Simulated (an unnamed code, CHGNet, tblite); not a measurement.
## Ladder of methods for the c axis length of tetradymite Bi2Te3

Reference value: 30.497 Å (measured, temperature not stated, not corrected to a static lattice; as tabulated in Luo et al. (2012), arXiv:1308.1523).

```
level (code)             value (Å)
----------------------  ----------
GFN1-xTB (tblite)       (withheld)
CHGNet-r²SCAN (CHGNet)      34.850
LDA (unnamed code)            (withheld)
PBE (unnamed code)            (withheld)
PBEsol (unnamed code)             30.310
PBE-D3(BJ) (unnamed code)         30.295
PBE-D4 (unnamed code)             30.303
rVV10 (unnamed code)              31.055
r²SCAN (unnamed code)         (withheld)
r²SCAN-D4 (unnamed code)          31.623
HSE06 (unnamed code)              32.429
PBE0 (unnamed code)               32.544
```

Fill in the missing entries.


- GFN1-xTB (tblite), value (Å): 28.995
- LDA (unnamed code), value (Å): 29.881
- PBE (unnamed code), value (Å): 32.058
- r²SCAN (unnamed code), value (Å): 32.307

Differences against the reference: GFN1-xTB -4.93 %, CHGNet-r²SCAN +14.3 %, LDA -2.02 %, PBE +5.12 %, PBEsol -0.61 %, PBE-D3(BJ) -0.66 %, PBE-D4 -0.64 %, rVV10 +1.83 %, r²SCAN +5.94 %, r²SCAN-D4 +3.69 %, HSE06 +6.34 %, PBE0 +6.71 %.

The reference's temperature isn't stated, so close values are not ranked against it. Off by more than 1.75 % (a bound picked here): GFN1-xTB (-4.93 %), CHGNet-r²SCAN (+14.3 %), LDA (-2.02 %), PBE (+5.12 %), rVV10 (+1.83 %), r²SCAN (+5.94 %), r²SCAN-D4 (+3.69 %), HSE06 (+6.34 %), PBE0 (+6.71 %). PBE, r²SCAN, HSE06 and PBE0 have no dispersion term to hold the layers together, and their c axes come out too long. Adding D3(BJ) or D4 to PBE, or D4 to r²SCAN, shortens the axis.

The reference has no zero-point or thermal correction, while the calculations are for a static lattice, so the differences are not the levels' errors alone. A static lattice is as a rule a little smaller than the measured one.  Density-functional levels without +SOC have no spin–orbit coupling. GFN1-xTB: the method was fitted mainly to molecules. GFN1-xTB: this level closes the gap of the solid. GFN1-xTB: the run uses a supercell at the zone centre in place of a k mesh. LDA, PBE, PBEsol, r²SCAN, HSE06, PBE0: the cell comes from a level without a dispersion term, which matters for the spacing of layers, chains or molecules. Cutoffs and k meshes differ between the levels. The unnamed code's density-functional and Hartree–Fock values are scalar-relativistic unless marked +SOC, with PAW data made under PBE.

Machine-learned potentials (CHGNet-r²SCAN) are trained on DFT data, which may include these solids.

Differences are worked out from the printed values.
